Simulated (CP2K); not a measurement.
# C2H5Cl (SMILES CCCl) at BLYP-D3(BJ)/DZVP-MOLOPT-SR-GTH (core potential)

What is the vertical ionisation energy of C2H5Cl at BLYP-D3(BJ)/DZVP-MOLOPT-SR-GTH (core potential)? 

Program for the calculation: CP2K 2026.2.

2 further runs of the same task are left out: 2 set aside as unsound or not needed.

**Measured values to compare with.**

NIST CCCBDB quotes, for the gas: dipole moment 2.05 D.

The runs below are set against these values where they give the same quantity.

**1. The system as given**

The species is C2H5Cl (8 atoms), meant as a singlet with charge 0. SMILES: `CCCl`. The shape is that of a PBE0-D4/def2-TZVP optimisation.

Bond lengths: C1–C2 1.507 Å, C2–Cl3 1.788 Å, C1–H4 1.094 Å, C1–H5 1.091 Å, C1–H6 1.091 Å, C2–H7 1.089 Å, C2–H8 1.089 Å. Some angles: C1–C2–Cl3 111.4°, C1–C2–H7 111.9°, C1–C2–H8 111.9°, Cl3–C2–H7 106.3°, Cl3–C2–H8 106.3°, C2–C1–H4 109.6°, C2–C1–H5 111.0°, C2–C1–H6 111.0°, H7–C2–H8 108.7°, H4–C1–H5 108.4°.

**2. The energy at BLYP-D3(BJ)/DZVP-MOLOPT-SR-GTH (core potential)**

Contents of mol.inp:

```
&GLOBAL
 PROJECT mol
 RUN_TYPE ENERGY
 PRINT_LEVEL MEDIUM
&END

&FORCE_EVAL
 METHOD QS
 &DFT
  BASIS_SET_FILE_NAME BASIS_MOLOPT
  POTENTIAL_FILE_NAME GTH_POTENTIALS
  &QS
   METHOD GPW
   EPS_DEFAULT 1.0E-10
  &END
  &MGRID
   CUTOFF 400
   REL_CUTOFF 50
   NGRIDS 4
  &END
  ! isolated system
  &POISSON
   PERIODIC NONE
   POISSON_SOLVER MULTIPOLE
  &END
  &SCF
   SCF_GUESS ATOMIC
   EPS_SCF 1.0E-06
   MAX_SCF 150
   ADDED_MOS 10
   &DIAGONALIZATION
    ALGORITHM STANDARD
   &END
   &MIXING
    METHOD BROYDEN_MIXING
    ALPHA 0.2
    NBUFFER 4
   &END
  &END
  ! exchange and correlation
  &XC
   &XC_FUNCTIONAL BLYP
   &END
   &VDW_POTENTIAL
    POTENTIAL_TYPE PAIR_POTENTIAL
    &PAIR_POTENTIAL
     TYPE DFTD3(BJ)
     PARAMETER_FILE_NAME dftd3.dat
     REFERENCE_FUNCTIONAL BLYP
     R_CUTOFF 15
    &END
   &END
  &END
  ! extra output
  &PRINT
   &MOMENTS
    PERIODIC F
    REFERENCE COM
    MAX_MOMENT 1
   &END
   &MO ON
    ENERGIES T
    OCCUPATION_NUMBERS T
    NDIGITS 6
    &EACH
     QS_SCF 0
    &END
    ADD_LAST NUMERIC
   &END
   &HIRSHFELD OFF
   &END
  &END
 &END
 &SUBSYS
  &CELL
   ABC 10.3 9.7 9.1
   PERIODIC NONE
  &END
  &COORD
   C     -0.443010     0.585800    -0.310980
   C      0.277050    -0.619150     0.237130
   Cl     1.866810    -0.174460     0.923480
   H     -1.409310     0.279580    -0.722170
   H      0.135050     1.058950    -1.106120
   H     -0.620590     1.325030     0.471490
   H      0.475020    -1.361020    -0.535740
   H     -0.281020    -1.094720     1.042920
  &END
  &TOPOLOGY
   &CENTER_COORDINATES
   &END
  &END
  &KIND C
   BASIS_SET DZVP-MOLOPT-SR-GTH-q4
   POTENTIAL GTH-BLYP-q4
  &END
  &KIND Cl
   BASIS_SET DZVP-MOLOPT-SR-GTH-q7
   POTENTIAL GTH-BLYP-q7
  &END
  &KIND H
   BASIS_SET DZVP-MOLOPT-SR-GTH-q1
   POTENTIAL GTH-BLYP-q1
  &END
 &END
&END
```

Started as:

```
OMP_NUM_THREADS=1 cp2k.psmp -i mol.inp -o mol.out
```

Log:

```text
CP2K| version string:                                       CP2K version 2026.2
[...]
 GLOBAL| Method name                                                        CP2K
[...]
 GLOBAL| Run type                                                         ENERGY
[...]
 DFT| Spin restricted Kohn-Sham (RKS) calculation                            RKS
 DFT| Multiplicity                                                             1
[...]
 DFT| Charge                                                                   0
[...]
 FUNCTIONAL| BECKE88:
 FUNCTIONAL| LYP:
[...]
 QS| Method:                                                                 GPW
[...]
 QS| Density cutoff [a.u.]:                                                200.0
[...]
 QS| Relative density cutoff [a.u.]:                                        25.0
[...]
                             - Atoms:                                          8
[...]
                             - Spherical basis functions:                     64
[...]
 Number of electrons:                                                         20
[...]
     1 NoMix/Diag. 0.20E+00    0.6     0.90113700       -28.4991413410 -2.85E+01
[...]
    26 Broy./Diag. 0.20E+00    0.8     0.00000089       -29.2526324511  6.91E-06
  *** SCF run converged in    26 steps ***
[...]
  Overlap energy of the core charge distribution:               0.00000150490243
  Self energy of the core charge distribution:                -67.46811570718759
  Core Hamiltonian energy:                                     18.76328036570376
  Hartree energy:                                              27.59588298743893
  Exchange-correlation energy:                                 -8.13340797910319
  Dispersion energy:                                           -0.01027362283704
  Total energy:                                               -29.25263245108271
[...]
                     Mulliken Population Analysis
 #  Atom  Element  Kind  Atomic population                           Net charge
       1     C        1          4.208308                             -0.208308
       2     C        1          4.111811                             -0.111811
       3     Cl       2          7.077545                             -0.077545
       4     H        3          0.923040                              0.076960
       5     H        3          0.924281                              0.075719
       6     H        3          0.924523                              0.075477
       7     H        3          0.915152                              0.084848
       8     H        3          0.915339                              0.084661
 # Total charge                             20.000000                 -0.000000
[...]
  Dipole moment [Debye]
    X= -0.1700918E+01 Y= -0.2591147E+00 Z= -0.7762819E+00  Total=      1.8875583
 ENERGY| Total FORCE_EVAL ( QS ) energy [hartree]            -29.252632451082714
[...]
```

Wall time 21 s (1 thread of Arm Neoverse V2, shared host); peak memory 1.1 GiB.

**3. The doublet cation**

Contents of mol.inp:

```
&FORCE_EVAL
  METHOD QS
  &DFT
    BASIS_SET_FILE_NAME BASIS_MOLOPT
    POTENTIAL_FILE_NAME GTH_POTENTIALS
    CHARGE 1
    MULTIPLICITY 2
    LSD T
    &QS
      METHOD GPW
      EPS_DEFAULT 1.0E-10
    &END
    ! plane-wave cutoff in Ry
    &MGRID
      CUTOFF 400
      REL_CUTOFF 50
      NGRIDS 4
    &END
    ! no periodic images
    &POISSON
      PERIODIC NONE
      POISSON_SOLVER MULTIPOLE
    &END
    &SCF
      SCF_GUESS ATOMIC
      EPS_SCF 1.0E-06
      MAX_SCF 30
      &OT ON
        MINIMIZER DIIS
        PRECONDITIONER FULL_ALL
      &END
      &OUTER_SCF
        EPS_SCF 1.0E-06
        MAX_SCF 5
      &END
    &END
    ! functional
    &XC
      &XC_FUNCTIONAL BLYP
      &END
      &VDW_POTENTIAL
        POTENTIAL_TYPE PAIR_POTENTIAL
        &PAIR_POTENTIAL
          TYPE DFTD3(BJ)
          PARAMETER_FILE_NAME dftd3.dat
          REFERENCE_FUNCTIONAL BLYP
          R_CUTOFF 15
        &END
      &END
    &END
    ! extra output
    &PRINT
      &MOMENTS
        PERIODIC F
        REFERENCE COM
        MAX_MOMENT 1
      &END
      &MO_CUBES
        NLUMO 3
        NHOMO -1
        WRITE_CUBE F
      &END
      &HIRSHFELD OFF
      &END
    &END
  &END
  &SUBSYS
    &CELL
      ABC [angstrom] 10.3 9.7 9.1
      PERIODIC NONE
    &END
    &COORD
      C     -0.443010     0.585800    -0.310980
      C      0.277050    -0.619150     0.237130
      Cl     1.866810    -0.174460     0.923480
      H     -1.409310     0.279580    -0.722170
      H      0.135050     1.058950    -1.106120
      H     -0.620590     1.325030     0.471490
      H      0.475020    -1.361020    -0.535740
      H     -0.281020    -1.094720     1.042920
    &END
    &TOPOLOGY
      &CENTER_COORDINATES
      &END
    &END
    &KIND C
      BASIS_SET DZVP-MOLOPT-SR-GTH-q4
      POTENTIAL GTH-BLYP-q4
    &END
    &KIND Cl
      BASIS_SET DZVP-MOLOPT-SR-GTH-q7
      POTENTIAL GTH-BLYP-q7
    &END
    &KIND H
      BASIS_SET DZVP-MOLOPT-SR-GTH-q1
      POTENTIAL GTH-BLYP-q1
    &END
  &END
&END
&GLOBAL
  PROJECT_NAME mol
  RUN_TYPE ENERGY
  PRINT_LEVEL MEDIUM
&END
```

Started as:

```
OMP_NUM_THREADS=1 cp2k.psmp mol.inp > mol.out
```

Log (excerpt; [...] marks lines left out):

```text
CP2K| version string:                                       CP2K version 2026.2
[...]
 GLOBAL| Method name                                                        CP2K
[...]
 GLOBAL| Run type                                                         ENERGY
[...]
 DFT| Spin unrestricted (spin-polarized) Kohn-Sham calculation               UKS
 DFT| Multiplicity                                                             2
[...]
 DFT| Charge                                                                   1
[...]
 FUNCTIONAL| BECKE88:
 FUNCTIONAL| LYP:
[...]
 QS| Method:                                                                 GPW
[...]
 QS| Density cutoff [a.u.]:                                                200.0
[...]
 QS| Relative density cutoff [a.u.]:                                        25.0
[...]
                             - Atoms:                                          8
[...]
                             - Spherical basis functions:                     64
[...]
 Number of electrons:                                                         10
[...]
     1 OT DIIS     0.15E+00    1.3     0.15124817       -26.0825942289 -2.61E+01
[...]
    21 OT DIIS     0.15E+00    1.4     0.00000071       -28.8688280742 -3.10E-09
  *** SCF run converged in    21 steps ***
[...]
  Overlap energy of the core charge distribution:               0.00000150490243
  Self energy of the core charge distribution:                -67.46811570718759
  Core Hamiltonian energy:                                     18.33423553639700
  Hartree energy:                                              28.05455700376221
  Exchange-correlation energy:                                 -7.77923278918705
  Dispersion energy:                                           -0.01027362283704
  Total energy:                                               -28.86882807415004
[...]
                     Mulliken Population Analysis
 #  Atom  Element  Kind  Atomic population (alpha,beta) Net charge  Spin moment
       1     C        1         2.068623     2.030539    -0.099162     0.038083
       2     C        1         2.033391     1.972376    -0.005767     0.061016
       3     Cl       2         3.598066     2.919206     0.482728     0.678860
[...]
  Dipole moment [Debye]
    X= -0.1789885E+01 Y= -0.6319732E+00 Z= -0.7569662E+00  Total=      2.0435454
[...]
 HOMO - LUMO gap [eV] :    0.184412
 ENERGY| Total FORCE_EVAL ( QS ) energy [hartree]            -28.868828074150041
[...]
```

Wall time 2 min (1 thread of Arm Neoverse V2, shared host); peak memory 0.99 GiB.

**4. Summary of results**

At BLYP-D3(BJ)/DZVP-MOLOPT-SR-GTH (core potential):

| quantity | value |
| --- | --- |
| singlet C2H5Cl: total energy | -29.25263 Eh |
| singlet C2H5Cl: dipole moment | 1.89 D |
| singlet C2H5Cl: HOMO energy | -6.56 eV |
| singlet C2H5Cl: LUMO energy | 0.29 eV |
| singlet C2H5Cl: HOMO–LUMO gap | 6.85 eV |
| singlet C2H5Cl: dispersion energy | -26.97 kJ/mol |
| doublet cation: total energy | -28.86883 Eh |
| doublet cation: HOMO energy (highest over α and β) | -14.31 eV |
| doublet cation: LUMO energy (lowest over α and β) | -14.12 eV |
| doublet cation: dispersion energy | -26.97 kJ/mol |
| doublet cation: ⟨S²⟩ | 0.752 |
| vertical ionisation energy (to the doublet cation) | 10.444 eV |

Removing an electron at fixed nuclei costs 10.44 eV (1008 kJ/mol). −ε(HOMO) before ionisation, 6.56 eV, is 3.88 eV below this ionisation energy. At BLYP-D3(BJ)/DZVP-MOLOPT-SR-GTH: The measured dipole moment is 2.05 D (NIST CCCBDB); the computed value is 0.16 D (8 %) too low.
